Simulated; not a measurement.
# CHAlO (triplet): one geometry, many settings at a displaced geometry (v1), part 2 of 2

Gaussian basis; the settings change from run to run. Earlier steps stand in the parts before.

## 7. HF/cc-pVDZ

Contents of in.yaml:

```yaml
crystal:
  periodic: [false, false, false]
  atoms:
    - {symbol: C, position_ang: [0.002337, -0.001845, -2.494654]}
    - {symbol: Al, position_ang: [0.001504, -0.017987, -0.564507]}
    - {symbol: O, position_ang: [0.049468, 0.041323, 1.040580]}
    - {symbol: H, position_ang: [-0.053309, -0.021491, 2.018582]}
basis:
  gaussian: {orbitals: cc-pVDZ, point_charges: [{charge: -1.00, position_ang: [3.325, 0.632, -0.135]}]}
magnetization: {spin_polarized: true, initial_magnetization: 2}
hamiltonian: {xc: hf}
scf: {lower_state_search: off}
output: {orbitals: {seedname: orbitals}}
```

Command:

```console
$ dft run in.yaml --threads 1 --pin off --events-out ev --progress --plain --max-ram 2393MiB
```

The program printed:

```text
Functional definition: HF
  name "HF"
  cite "Fock, Z. Phys. 61, 126 (1930) doi:10.1007/BF01340294"
  parent pbe
  exchange = exact_x
  correlation = 0
these checks for a lower state are left out or cut short: stability, starts, cluster_reference, orbital_swaps, neighbouring_geometries, increment
486 factors; integrals over basis functions are off by at most 1.3e-3 eV
mean field evaluation 1: about -9660.9257 eV, gradient 2.5e1 eV
mean field evaluation 2: about -9660.9288 eV, gradient 2.5e1 eV
mean field evaluation 4: about -9663.3620 eV, gradient 1.8e0 eV
mean field evaluation 8: about -9663.4090 eV, gradient 2.4e-1 eV
mean field evaluation 16: about -9663.4480 eV, gradient 1.8e-1 eV
mean field -9663.44889056 eV, -355.1251966071 hartree, gradient 2.6e-6 eV, S^2 2.276319; 0 other end points of the search recorded, 0 dependent functions left out
reference -9663.44889056 eV, -355.1251966071 hartree; 15, 13 occupied and 36, 38 virtual orbitals, 486 factors
Total energy: -9663.44889056 eV, -355.1251966071 hartree
Checks for a lower state left out: stability, starts, cluster_reference, orbital_swaps, neighbouring_geometries, increment
```

It took 0.33 s on 1 thread of Arm Neoverse V2, shared host.

From the report: ⟨S²⟩ of the determinant 2.276 (pure triplet: 2.00).

## 8. CASCI(12,8)/6-31G

Contents of in.yaml:

```yaml
crystal:
  periodic: [false, false, false]
  atoms:
    - {symbol: C, position_ang: [0.002337, -0.001845, -2.494654]}
    - {symbol: Al, position_ang: [0.001504, -0.017987, -0.564507]}
    - {symbol: O, position_ang: [0.049468, 0.041323, 1.040580]}
    - {symbol: H, position_ang: [-0.053309, -0.021491, 2.018582]}
basis:
  gaussian: {orbitals: 6-31G}
magnetization: {spin_polarized: false, initial_magnetization: 2}
correlation: {active_space: {window: {electrons: 12, orbitals: 8}, fixed_orbitals: true}}
output: {forces: true}
```

Same command.

The program printed:

```text
Functional definition: HF
  name "HF"
  cite "Fock, Z. Phys. 61, 126 (1930) doi:10.1007/BF01340294"
  parent pbe
  exchange = exact_x
  correlation = 0
373 factors; integrals over basis functions are off by at most 2.5e-4 eV
mean field evaluation 1: about -9658.3086 eV, gradient 3.5e1 eV
mean field evaluation 2: about -9658.3141 eV, gradient 3.5e1 eV
mean field evaluation 4: about -9660.7556 eV, gradient 1.7e0 eV
mean field evaluation 8: about -9660.7801 eV, gradient 2.5e-3 eV
mean field evaluation 16: about -9658.1559 eV, gradient 3.1e0 eV
mean field -9660.78006707 eV, -355.0271191530 hartree, gradient 9.2e-6 eV, S^2 2.000000; 2 other end points of the search recorded, 0 dependent functions left out
reference -9660.78006707 eV, -355.0271191530 hartree; 15, 13 occupied and 18, 20 virtual orbitals, 373 factors
state -9661.02855673 eV, -355.0362509796 hartree
the calculation of the forces begins
Total energy: -9661.02855673 eV, -355.0362509796 hartree
Atom 0 at     0.002337    -0.001845    -2.494654 Å, force     0.056083     0.100316    -2.184699 eV/Å
Atom 1 at     0.001504    -0.017987    -0.564507 Å, force    -0.124123    -0.240881    -0.598846 eV/Å
Atom 2 at     0.049468     0.041323     1.040580 Å, force    -0.345467    -0.130498     5.446424 eV/Å
Atom 3 at    -0.053309    -0.021491     2.018582 Å, force     0.413508     0.271062    -2.662879 eV/Å
Dipole moment:    -0.050786    -0.026048     0.954115 e Å
```

Wall time 0.42 s (1 thread of Arm Neoverse V2, shared host).

From the report: 784 determinants; active occupations 2.00, 2.00, 2.00, 2.00, 1.96, 1.00, 1.00, 0.05.

## 9. CCSD(T) on UHF/STO-3G

Edit in.yaml of step 8 so:

```diff
@@ -8,5 +8,6 @@
 basis:
-  gaussian: {orbitals: 6-31G}
-magnetization: {spin_polarized: false, initial_magnetization: 2}
-correlation: {active_space: {window: {electrons: 12, orbitals: 8}, fixed_orbitals: true}}
+  gaussian: {orbitals: STO-3G}
+magnetization: {spin_polarized: true, initial_magnetization: 2}
+correlation: {method: ccsd_t, electrons: outside_noble_gas}
+accuracy: high
 output: {forces: true}
```

The command is unchanged.

The program printed:

```text
Functional definition: HF
  name "HF"
  cite "Fock, Z. Phys. 61, 126 (1930) doi:10.1007/BF01340294"
  parent pbe
  exchange = exact_x
  correlation = 0
342 factors; integrals over basis functions are off by at most 1.4e-8 eV
mean field evaluation 1: about -9539.1204 eV, gradient 1.7e1 eV
mean field evaluation 2: about -9539.1547 eV, gradient 1.7e1 eV
mean field evaluation 4: about -9541.1396 eV, gradient 1.3e0 eV
mean field evaluation 8: about -9541.1930 eV, gradient 2.0e-1 eV
mean field evaluation 16: about -9541.1982 eV, gradient 1.1e-8 eV
mean field evaluation 32: about -9541.1211 eV, gradient 1.0e0 eV
mean field evaluation 64: about -9535.7877 eV, gradient 2.8e0 eV
mean field evaluation 96: about -9538.1946 eV, gradient 1.7e-2 eV
mean field evaluation 128: about -9537.6385 eV, gradient 1.2e-1 eV
mean field evaluation 160: about -9537.6298 eV, gradient 4.7e-3 eV
mean field evaluation 192: about -9537.6017 eV, gradient 1.5e0 eV
mean field evaluation 224: about -9537.6436 eV, gradient 7.1e-2 eV
mean field -9541.19824861 eV, -350.6325683801 hartree, gradient 1.1e-8 eV, S^2 2.056329; 6 other end points of the search recorded, 0 dependent functions left out
determinant -9541.19824861 eV, -350.6325683801 hartree, with singles and doubles -9544.08712705 eV, -350.7387327045 hartree
determinant -9538.19456789 eV, -350.5221851495 hartree, with singles and doubles -9541.00693391 eV, -350.6255376944 hartree
determinant -9538.17261164 eV, -350.5213782722 hartree, with singles and doubles -9541.04669570 eV, -350.6269989133 hartree
7 core orbitals not correlated: weight in the atoms' cores, before any rotation towards them, 0.999 or more for the frozen orbitals, at most 0.000 for the correlated occupied ones
reference -9541.19824861 eV, -350.6325683801 hartree; 8, 6 occupied and 5, 7 virtual orbitals, 342 factors
second order -2.17189361 eV of doubles, -0.00000000 eV of singles
cycle   1  -2.89077024 eV  change   -1.9e-3 eV  update   3.4e-3
cycle   2  -2.89381896 eV  change   -3.0e-3 eV  update   2.7e-3
cycle   3  -2.89445166 eV  change   -6.3e-4 eV  update   1.5e-3
cycle   4  -2.89514300 eV  change   -6.9e-4 eV  update   9.0e-4
cycle   5  -2.89641312 eV  change   -1.3e-3 eV  update   4.5e-4
cycle   6  -2.89664277 eV  change   -2.3e-4 eV  update   2.4e-4
cycle   7  -2.89632884 eV  change    3.1e-4 eV  update   1.2e-4
cycle   8  -2.89621460 eV  change    1.1e-4 eV  update   3.3e-5
cycle   9  -2.89619332 eV  change    2.1e-5 eV  update   1.4e-5
cycle  10  -2.89619212 eV  change    1.2e-6 eV  update   6.5e-6
cycle  11  -2.89619544 eV  change   -3.3e-6 eV  update   4.0e-6
cycle  12  -2.89619654 eV  change   -1.1e-6 eV  update   2.3e-6
cycle  13  -2.89619703 eV  change   -4.9e-7 eV  update   1.2e-6
cycle  14  -2.89619700 eV  change    2.6e-8 eV  update   5.1e-7
cycle  15  -2.89619710 eV  change   -9.4e-8 eV  update   3.2e-7
cycle  16  -2.89619691 eV  change    1.9e-7 eV  update   1.8e-7
cycle  17  -2.89619674 eV  change    1.7e-7 eV  update   1.1e-7
cycle  18  -2.89619667 eV  change    6.8e-8 eV  update   8.0e-8
cycle  19  -2.89619662 eV  change    4.8e-8 eV  update   5.4e-8
cycle  20  -2.89619663 eV  change   -1.4e-8 eV  update   4.4e-8
cycle  21  -2.89619648 eV  change    1.5e-7 eV  update   8.8e-8
cycle  22  -2.89619647 eV  change    8.4e-9 eV  update   4.5e-8
cycle  23  -2.89619643 eV  change    4.1e-8 eV  update   2.4e-8
cycle  24  -2.89619643 eV  change   8.3e-10 eV  update   1.4e-8
cycle  25  -2.89619643 eV  change    4.4e-9 eV  update   8.0e-9
cycle  26  -2.89619642 eV  change    3.9e-9 eV  update   4.3e-9
cycle  27  -2.89619642 eV  change    2.1e-9 eV  update   2.1e-9
cycle  28  -2.89619642 eV  change   3.5e-10 eV  update   1.2e-9
perturbative correction -0.18265288 eV, -0.0067123696 hartree
the calculation of the forces begins
Total energy: -9544.27709792 eV, -350.7457140050 hartree
Atom 0 at     0.002337    -0.001845    -2.494654 Å, force     0.003579     0.032135    -0.587180 eV/Å
Atom 1 at     0.001504    -0.017987    -0.564507 Å, force    -0.101216    -0.121749     1.089454 eV/Å
Atom 2 at     0.049468     0.041323     1.040580 Å, force     0.332212     0.247802    -1.037660 eV/Å
Atom 3 at    -0.053309    -0.021491     2.018582 Å, force    -0.234575    -0.158189     0.535386 eV/Å
Dipole moment:    -0.043337    -0.034987     0.819100 e Å
```

Wall time 0.84 s (1 thread of Arm Neoverse V2, shared host).

From the report: ⟨S²⟩ of the determinant 2.056 (pure triplet: 2.00); correlation -3.0788 eV; T1 0.033; largest double amplitude 0.13.

## 10. BCCD(T) on ROHF/STO-3G

Edit in.yaml of step 9 so:

```diff
@@ -9,5 +9,6 @@
   gaussian: {orbitals: STO-3G}
-magnetization: {spin_polarized: true, initial_magnetization: 2}
-correlation: {method: ccsd_t, electrons: outside_noble_gas}
-accuracy: high
+magnetization: {spin_polarized: false, initial_magnetization: 2}
+hamiltonian: {pseudopotentials: {relativity: scalar}}
+correlation: {method: bccd_t, electrons: outside_noble_gas}
+scf: {lower_state_search: full}
 output: {forces: true}
```

Same command.

The program printed:

```text
Functional definition: HF
  name "HF"
  cite "Fock, Z. Phys. 61, 126 (1930) doi:10.1007/BF01340294"
  parent pbe
  exchange = exact_x
  correlation = 0
243 factors; integrals over basis functions are off by at most 5.4e-5 eV
mean field evaluation 1: about -9549.6083 eV, gradient 2.4e1 eV
mean field evaluation 2: about -9549.6388 eV, gradient 2.4e1 eV
mean field evaluation 4: about -9551.5824 eV, gradient 2.0e0 eV
mean field evaluation 8: about -9551.6109 eV, gradient 7.9e-4 eV
mean field evaluation 16: about -9551.5682 eV, gradient 2.7e-1 eV
mean field evaluation 32: about -9473.8094 eV, gradient 1.6e1 eV
mean field evaluation 64: about -9444.9358 eV, gradient 9.5e1 eV
mean field evaluation 96: about -9551.5634 eV, gradient 4.4e-1 eV
mean field evaluation 128: about -9549.6936 eV, gradient 4.9e0 eV
mean field evaluation 160: about -9548.0023 eV, gradient 7.9e-3 eV
mean field evaluation 192: about -9547.7486 eV, gradient 5.7e-2 eV
mean field -9551.61092103 eV, -351.0152270336 hartree, gradient 9.2e-7 eV, S^2 2.000000; 6 other end points of the search recorded, 0 dependent functions left out
mean field evaluation 224: about -9551.7055 eV, gradient 1.1e-2 eV
7 core orbitals not correlated: weight in the atoms' cores, before any rotation towards them, 0.999 or more for the frozen orbitals, at most 0.000 for the correlated occupied ones
reference -9551.61092103 eV, -351.0152270336 hartree; 8, 6 occupied and 5, 7 virtual orbitals, 243 factors
second order -2.22238392 eV of doubles, -0.03569324 eV of singles
cycle   1  -2.58306499 eV  change   -3.2e-1 eV  update   1.1e-1
cycle   2  -2.85234513 eV  change   -2.7e-1 eV  update   4.4e-2
cycle   3  -2.93422392 eV  change   -8.2e-2 eV  update   2.9e-2
cycle   4  -2.92745196 eV  change    6.8e-3 eV  update   1.1e-2
cycle   5  -2.92628961 eV  change    1.2e-3 eV  update   4.9e-3
cycle   6  -2.92970586 eV  change   -3.4e-3 eV  update   2.2e-3
cycle   7  -2.92755398 eV  change    2.2e-3 eV  update   8.8e-4
cycle   8  -2.92827562 eV  change   -7.2e-4 eV  update   4.9e-4
cycle   9  -2.92898309 eV  change   -7.1e-4 eV  update   3.6e-4
cycle  10  -2.92854438 eV  change    4.4e-4 eV  update   2.3e-4
cycle  11  -2.92865480 eV  change   -1.1e-4 eV  update   1.2e-4
cycle  12  -2.92866041 eV  change   -5.6e-6 eV  update   6.0e-5
cycle  13  -2.92869515 eV  change   -3.5e-5 eV  update   3.1e-5
cycle  14  -2.92868454 eV  change    1.1e-5 eV  update   1.7e-5
cycle  15  -2.92867762 eV  change    6.9e-6 eV  update   1.0e-5
cycle  16  -2.92867540 eV  change    2.2e-6 eV  update   5.7e-6
cycle  17  -2.92867693 eV  change   -1.5e-6 eV  update   2.7e-6
cycle  18  -2.92867739 eV  change   -4.7e-7 eV  update   1.1e-6
perturbative correction -0.24302899 eV, -0.0089311506 hartree
the calculation of the forces begins
Total energy: -9554.78262741 eV, -351.1317850932 hartree
Relativity: scalar
Atom 0 at     0.002337    -0.001845    -2.494654 Å, force     0.004522     0.032620    -0.625603 eV/Å
Atom 1 at     0.001504    -0.017987    -0.564507 Å, force    -0.102841    -0.122242     1.141142 eV/Å
Atom 2 at     0.049468     0.041323     1.040580 Å, force     0.335011     0.249639    -1.071649 eV/Å
Atom 3 at    -0.053309    -0.021491     2.018582 Å, force    -0.236692    -0.160017     0.556109 eV/Å
Dipole moment:    -0.043179    -0.034864     0.816589 e Å
```

Run time: 0.63 s. Hardware: 1 thread of Arm Neoverse V2, shared host.

From the report: correlation -3.1717 eV; largest double amplitude 0.12.

## 11. The runs in one table

Where basis and cores are those of an earlier UCCSDT(Q)/cc-pVDZ run (-9672.8280 eV), and the state is the same kind, the miss against it is given.

```
                                      level         correlated  functions  energy (eV)  from UCCSDT(Q) (meV)    time
                                 HF/cc-pVDZ                            51   -9662.7335               10094.5  0.48 s
                     BCCD(T) on UHF/cc-pVDZ            valence         51   -9672.7343                  93.7     2 s
                                  HF/6-31G*                            51   -9662.0807                         1.3 s
                  CCSDT(Q)/B on ROHF/STO-3G                all         20   -9544.5158                           6 s
MP2 on ROHF/cc-pVDZ (beside a point charge)  outside noble gas         51   -9671.8443                         2.7 s
         HF/cc-pVDZ (beside a point charge)                            51   -9663.4489                        0.33 s
                          CASCI(12,8)/6-31G                            33   -9661.0286                        0.42 s
                      CCSD(T) on UHF/STO-3G  outside noble gas         20   -9544.2771                        0.84 s
    BCCD(T) on ROHF/STO-3G (relativity set)  outside noble gas         20   -9554.7826                        0.63 s
```

## 12. What came out

What follows sums up all 2 parts.

| quantity | value |
| --- | --- |
| runs | 9 |
| quickest | HF/cc-pVDZ (beside a point charge), 0.33 s |
| slowest | CCSDT(Q)/B on ROHF/STO-3G, 6 s |

**Reading.** Total energies in different bases, with other cores or another treatment of relativity can't be set against each other. CCSDT(Q)/B on ROHF/STO-3G took 18 times as long as HF/cc-pVDZ (beside a point charge); the jobs differ in more than the method. Hartree-Fock, CASSCF and CASCI lack dynamic correlation by design.
